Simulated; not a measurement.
We consider hcp Ru, described by PBE-D3(BJ) (plane waves, PAW).

Settings: plane-wave cutoff 520 eV, 30×30×16 k mesh (along the axes of the cell as run), Fermi–Dirac smearing 0.061 eV (set by the program), no spin polarisation, scalar-relativistic PAW data made under PBE.

Cell (relaxed at this level):

```cif
data_Ru2
_chemical_formula_sum 'Ru2'
_space_group_name_H-M_alt 'P63/mmc'
_space_group_IT_number 194
_space_group_name_Hall '-P 6c 2c'
_cell_length_a 2.69946
_cell_length_b 2.69946
_cell_length_c 4.26067
_cell_angle_alpha 90.000
_cell_angle_beta 90.000
_cell_angle_gamma 120.000
loop_
_atom_site_label
_atom_site_type_symbol
_atom_site_symmetry_multiplicity
_atom_site_Wyckoff_symbol
_atom_site_fract_x
_atom_site_fract_y
_atom_site_fract_z
_atom_site_occupancy
Ru1 Ru 2 c 0.33333 0.66667 0.25000 1
```

Q: Give the computed Young modulus, elastic constant C13, elastic constant C12, Voigt–Reuss–Hill bulk modulus, elastic constant C11, elastic constant C33, elastic constant C44 and elastic constant C66.

A: 
- Young modulus = 526 GPa
- elastic constant C13 = 177 GPa
- elastic constant C12 = 193 GPa
- Voigt–Reuss–Hill bulk modulus = 333 GPa
- elastic constant C11 = 610 GPa
- elastic constant C33 = 689 GPa
- elastic constant C44 = 202 GPa
- elastic constant C66 = 208 GPa

Measured, for comparison: elastic constant C13 168 GPa, elastic constant C12 188 GPa, elastic constant C11 563 GPa, elastic constant C33 624 GPa, elastic constant C44 181 GPa (temperature not stated, no zero-point or thermal correction; as tabulated in Mehl and Papaconstantopoulos (1996), arXiv:mtrl-th/9602003). Computed (rounded) less measured: elastic constant C13 +5 %, elastic constant C12 +3 %, elastic constant C11 +8 %, elastic constant C33 +10 %, elastic constant C44 +12 %. A static lattice is as a rule a little smaller and stiffer than an uncorrected measurement, which may account for part of these differences: all five computed constants lie above the measured ones.

Note: the dispersion coefficients are held fixed in the derivatives.

Elastic constants are with the ions relaxed.

The computed numbers hold no vibrational or temperature effects.

Computing time: about 50 core-minutes (a rough figure).

The program is a first-principles code.
